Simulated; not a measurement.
# The cluster CuO2−: Born-Oppenheimer dynamics

Aim: follow the cluster CuO2− for 15 steps with a Langevin thermostat (1000 K) and see how far bonds stretch and how energy moves between motion and potential.

Method: revPBE/6-31G*; program: unnamed code, Gaussian basis.

1 further run of the same task is left out (it didn't finish). Runs told in other sessions of the task aren't counted.

**1. The geometry**

The structure was relaxed beforehand with r2SCAN-D4 in a triple-zeta def2 set.

3 atoms, charge -1, spin multiplicity 1.

Atoms are counted from 1 here; the program's logs count them from 0.

Bond lengths: Cu1–O2 1.681 Å, Cu1–O3 1.681 Å. Angles: O2–Cu1–O3 166.3°.

**2. Dynamics**

File in.yaml:

```yaml
crystal:
  periodic: [false, false, false]
  atoms:
    - {symbol: Cu, position_ang: [-0.036664, 0.035074, -0.123268]}
    - {symbol: O, position_ang: [1.208307, -1.000816, -0.572044]}
    - {symbol: O, position_ang: [-1.171643, 0.965752, 0.695312]}
basis:
  gaussian: {orbitals: "6-31G*"}
total_charge: -1
hamiltonian: {xc: {name: revPBE}}
md: {timestep: 0.5 fs, n_steps: 15, ensemble: nvt_langevin, temperature: 1000, initial_velocities: maxwell_boltzmann, friction: 0.01, seed: 882}
scf: {omitted_lower_state_checks: [starts]}
```

Command:

```console
dft run in.yaml --threads 4 --pin off --events-out ev --progress --plain --max-ram 3916MiB
```

Standard output, cut to the lines that bear on the results:

```text
Functional definition: revPBE
  name "revPBE"
  cite "Zhang & Yang, Phys. Rev. Lett. 80, 890 (1998) doi:10.1103/PhysRevLett.80.890"
  cite "Perdew, Burke & Ernzerhof, Phys. Rev. Lett. 77, 3865 (1996) doi:10.1103/PhysRevLett.77.3865"
[...]
632 factors; their error is unknown
[...]
mean field -48721.51489183 eV, -1790.4826476458 hartree, gradient 2.2e-8 eV, S^2 0.000000; 0 other end points of the search recorded, 0 dependent functions left out
[...]
reference -48721.51493902 eV, -1790.4826493800 hartree; 23, 23 occupied and 43, 43 virtual orbitals, 632 factors
md step     0: t =     0.00 fs  T =   666.7 K  F+E_penalty+E_count = -48721.51489183 eV  E_kin = 0.258520 eV  (115 SCF iters)
[...]
md step     4: t =     2.00 fs  T =   529.0 K  F+E_penalty+E_count = -48721.51049008 eV  E_kin = 0.205120 eV  (48 SCF iters)
[...]
md step     8: t =     4.00 fs  T =   482.3 K  F+E_penalty+E_count = -48721.49316116 eV  E_kin = 0.187029 eV  (47 SCF iters)
[...]
md step    12: t =     6.00 fs  T =   375.5 K  F+E_penalty+E_count = -48721.47144134 eV  E_kin = 0.145610 eV  (44 SCF iters)
[...]
md step    14: t =     7.00 fs  T =   422.0 K  F+E_penalty+E_count = -48721.46408298 eV  E_kin = 0.163648 eV  (43 SCF iters)
[...]
md step    15: t =     7.50 fs  T =   451.4 K  F+E_penalty+E_count = -48721.46156393 eV  E_kin = 0.175036 eV  (26 SCF iters)
Total energy: -48721.46161063 eV, -1790.4806895979 hartree
Atom 0 at    -0.034909     0.027768    -0.109516 Å, force    -1.546380     1.271961     0.557567 eV/Å
Atom 1 at     1.146257    -0.957022    -0.621252 Å, force     1.437461    -1.187860    -0.553911 eV/Å
Atom 2 at    -1.152683     1.005952     0.674794 Å, force     0.108920    -0.084101    -0.003656 eV/Å
Dipole moment:     0.000239    -0.010732    -0.068436 e Å
Checks for a lower state left out: starts
```

Run time: 15 s. Hardware: 4 threads of Arm Neoverse V1, shared host.

**3. Frames and traces**

Step by step, with energies from the first frame:

```
time (fs)  T (K)  potential (meV)  Cu1–O2 (Å)
      0.0    667              0.0       1.681
      0.5    655             -0.8       1.674
      1.0    622             -0.1       1.668
      1.5    556              1.7       1.662
      2.0    529              4.4       1.657
      2.5    452              7.8       1.652
      3.0    437             11.8       1.647
      3.5    437             16.4       1.643
      4.0    482             21.7       1.639
      4.5    465             27.7       1.635
      5.0    386             33.5       1.631
      5.5    391             38.6       1.628
      6.0    375             43.5       1.625
      6.5    392             47.6       1.623
      7.0    422             50.8       1.622
      7.5    451             53.3       1.621
```

Positions (Å) and forces (eV/Å) at 7.5 fs:

```xyz
3

Cu   -0.035    0.028   -0.110   -1.546    1.272    0.558
O     1.146   -0.957   -0.621    1.437   -1.188   -0.554
O    -1.153    1.006    0.675    0.109   -0.084   -0.004
```

**4. Summary of results**

```
                         quantity                          value
                           length             15 steps of 0.5 fs
temperature, first and last frame                     667, 451 K
         temperature, second half  mean 421 K, from 375 to 482 K
           swing of the potential                         54 meV
                  range of Cu1–O2               1.621 to 1.681 Å
```

**Reading.** From 667 K at the start the temperature swings between 375 and 667 K: with 3 atoms it has no steady value yet; energy flows between kinetic and potential parts, and any thermostat adds or takes heat. The first value differs from the one set because the log counts other degrees of freedom than the draw of velocities did. Cu1–O2 swings most, by 0.06 Å; no bond breaks. A run of 8 fs gives no averages.
